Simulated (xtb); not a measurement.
xtb input (GFN2-xTB):

```bash
xtb mol.xyz --gfn 2 --ohess tight --chrg 1 --uhf 0
```
mol.xyz:
```
2

C     -0.03085798     0.02806083     0.58599907
H     -0.00406809     0.00686672    -0.54296636
```

Output:

```
-----------------------------------------------------------
     |                   =====================                   |
     |                           x T B                           |
     |                   =====================                   |
     |                         S. Grimme                         |
     |          Mulliken Center for Theoretical Chemistry        |
     |                    University of Bonn                     |
      -----------------------------------------------------------

   xtb is free software: you can redistribute it and/or modify it under
   the terms of the GNU Lesser General Public License as published by
   the Free Software Foundation, either version 3 of the License, or
   (at your option) any later version.

   xtb is distributed in the hope that it will be useful,
   but WITHOUT ANY WARRANTY; without even the implied warranty of
   MERCHANTABILITY or FITNESS FOR A PARTICULAR PURPOSE.  See the
   GNU Lesser General Public License for more details.

   Cite this work as:
   * C. Bannwarth, E. Caldeweyher, S. Ehlert, A. Hansen, P. Pracht,
     J. Seibert, S. Spicher, S. Grimme, WIREs Comput. Mol. Sci., 2020, 11,
     e01493. DOI: 10.1002/wcms.1493

   for GFN2-xTB:
   * C. Bannwarth, S. Ehlert and S. Grimme., J. Chem. Theory Comput., 2019,
     15, 1652-1671. DOI: 10.1021/acs.jctc.8b01176
   for GFN1-xTB:
   * S. Grimme, C. Bannwarth, P. Shushkov, J. Chem. Theory Comput., 2017,
     13, 1989-2009. DOI: 10.1021/acs.jctc.7b00118
   for GFN0-xTB:
   * P. Pracht, E. Caldeweyher, S. Ehlert, S. Grimme, ChemRxiv, 2019, preprint.
     DOI: 10.26434/chemrxiv.8326202.v1
   for GFN-FF:
   * S. Spicher and S. Grimme, Angew. Chem. Int. Ed., 2020, 59, 15665-15673.
     DOI: 10.1002/anie.202004239

   for ALPB and GBSA implicit solvation:
   * S. Ehlert, M. Stahn, S. Spicher, S. Grimme, J. Chem. Theory Comput.,
     2021, 17, 4250-4261. DOI: 10.1021/acs.jctc.1c00471

   for ddCOSMO and CPCM-X implicit solvation:
   * M. Stahn, S. Ehlert, S. Grimme, J. Phys. Chem. A,
     2023, XX, XXXX-XXXX. DOI: 10.1021/acs.jpca.3c04382

   for DFT-D4:
   * E. Caldeweyher, C. Bannwarth and S. Grimme, J. Chem. Phys., 2017,
     147, 034112. DOI: 10.1063/1.4993215
   * E. Caldeweyher, S. Ehlert, A. Hansen, H. Neugebauer, S. Spicher,
     C. Bannwarth and S. Grimme, J. Chem. Phys., 2019, 150, 154122.
     DOI: 10.1063/1.5090222
   * E. Caldeweyher, J.-M. Mewes, S. Ehlert and S. Grimme, Phys. Chem. Chem. Phys.
     2020, 22, 8499-8512. DOI: 10.1039/D0CP00502A

   for sTDA-xTB:
   * S. Grimme and C. Bannwarth, J. Chem. Phys., 2016, 145, 054103.
     DOI: 10.1063/1.4959605

   in the mass-spec context:
   * V. Asgeirsson, C. Bauer and S. Grimme, Chem. Sci., 2017, 8, 4879.
[...]
largest (>0.10) Wiberg bond orders for each atom

 ---------------------------------------------------------------------------
     #   Z sym  total        # sym  WBO       # sym  WBO       # sym  WBO
 ---------------------------------------------------------------------------
     1   6 C    0.701 --     2 H    0.701
     2   1 H    0.701 --     1 C    0.701
 ---------------------------------------------------------------------------

Topologies differ in total number of bonds
Writing topology from bond orders to xtbtopo.mol

molecular dipole:
                 x           y           z       tot (Debye)
 q only:       -0.030       0.031      -0.066
   full:       -0.025       0.027      -0.298       0.762
molecular quadrupole (traceless):
                xx          xy          yy          xz          yz          zz
 q only:       -0.638      -0.002      -0.639      -0.042       0.033       1.277
  q+dip:       -0.749      -0.002      -0.749      -0.039       0.028       1.498
   full:        0.251      -0.001       0.251       0.032      -0.028      -0.501

           -------------------------------------------------
          |                Geometry Summary                 |
           -------------------------------------------------

      molecular mass/u    :       13.0186766
   center of mass at/Å    :       -0.0294933       0.0269838       0.5285722
  moments of inertia/u·Å² :        0.0000000E+00   0.1340091E+01   0.1340091E+01
rotational constants/cm⁻¹ :             Infinity   0.1257947E+02   0.1257947E+02

           -------------------------------------------------
          |               Frequency Printout                |
           -------------------------------------------------
 vibrational frequencies (cm⁻¹)
eigval :        0.00     0.00     0.00     0.00     0.00  2030.49
 reduced masses (amu)
   1: 11.16   2: 11.16   3: 11.16   4:  1.86   5:  1.86   6:  1.86
 IR intensities (km·mol⁻¹)
   1: 74.88   2: 74.88   3: 74.88   4:342.71   5:342.71   6:405.06
 Raman intensities (Ä⁴*amu⁻¹)
Molecule has the following symmetry elements: (Cinf) (sigma)
It seems to be the Cinfv point group
   1:  0.00   2:  0.00   3:  0.00   4:  0.00   5:  0.00   6:  0.00
 output can be read by thermo (or use thermo option).
 writing <g98.out> molden fake output.
 recommended (thermochemical) frequency scaling factor: 1.0
           -------------------------------------------------
          |             Thermodynamic Functions             |
           -------------------------------------------------

cin symmetry found (for desy threshold:  0.10E+00) used in thermo

          ...................................................
          :                      SETUP                      :
          :.................................................:
          :  # frequencies                           1      :
          :  # imaginary freq.                       0      :
          :  linear?                              true      :
          :  only rotor calc.                    false      :
          :  symmetry                              cin      :
          :  rotational number                       1      :
          :  scaling factor                  1.0000000      :
          :  rotor cutoff                   50.0000000 cm⁻¹ :
          :  imag. cutoff                  -20.0000000 cm⁻¹ :
          :.................................................:

    mode    ω/cm⁻¹     T·S(HO)/kcal·mol⁻¹    T·S(FR)/kcal·mol⁻¹   T·S(vib)
   ------------------------------------------------------------------------
   ------------------------------------------------------------------------

   temp. (K)  partition function   enthalpy   heat capacity  entropy
                                   cal/mol     cal/K/mol   cal/K/mol   J/K/mol
 298.15  VIB   1.00                    0.322      0.011      0.001
         ROT   16.5                  592.502      1.987      7.555
         INT   16.5                  592.824      1.998      7.556
         TR   0.454E+26             1481.254      4.968     33.626
         TOT                        2074.0779     6.9660    41.1818   172.3046

       T/K    H(0)-H(T)+PV         H(T)/Eh          T*S/Eh         G(T)/Eh
   ------------------------------------------------------------------------
    298.15    0.330525E-02    0.793105E-02    0.195668E-01   -0.116357E-01
   ------------------------------------------------------------------------

         :::::::::::::::::::::::::::::::::::::::::::::::::::::
         ::                  THERMODYNAMIC                  ::
         :::::::::::::::::::::::::::::::::::::::::::::::::::::
         :: total free energy          -1.708931515072 Eh   ::
         ::.................................................::
         :: total energy               -1.697295769308 Eh   ::
         :: zero point energy           0.004625798009 Eh   ::
         :: G(RRHO) w/o ZPVE           -0.016261543774 Eh   ::
         :: G(RRHO) contrib.           -0.011635745765 Eh   ::
         :::::::::::::::::::::::::::::::::::::::::::::::::::::

optimized geometry written to: xtbopt.xyz

           -------------------------------------------------
          | TOTAL ENERGY               -1.697295769308 Eh   |
          | TOTAL ENTHALPY             -1.689364717743 Eh   |
          | TOTAL FREE ENERGY          -1.708931515072 Eh   |
          | GRADIENT NORM               0.000145375907 Eh/α |
          | HOMO-LUMO GAP               0.511698159304 eV   |
           -------------------------------------------------

------------------------------------------------------------------------
------------------------------------------------------------------------
 total:
 SCF:
 ANC optimizer:
 analytical hessian:
Note: The following floating-point exceptions are signalling: IEEE_DIVIDE_BY_ZERO IEEE_DENORMAL
normal termination of xtb
```
